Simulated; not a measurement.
According to DFT-PBEsol with PAW potentials, Pd in the fcc (Cu type) structure (Fm-3m) relaxes to a = 3.875 Å. Pd has 12 nearest neighbours from 2.74 Å (cuboctahedral).

Electronic character: metallic (no gap).

Measured, for comparison: a (Å) 3.876 [static lattice; 0 K; as given in Daniel Mejia-Rodriguez, S. B. Trickey, Physical review. B. (2018), arXiv:1807.09216] against 3.875. The calculation is for a static lattice.

The cell was relaxed with PBEsol under the symmetry of its start. No spin polarisation was allowed. Spin–orbit coupling is left out wherever it is not named.

Potentials: the earlier of the program's two PAW sets. The files were generated under PBE; for other functionals the program regenerates the frozen cores, and for LDA and PBEsol the local potential too.
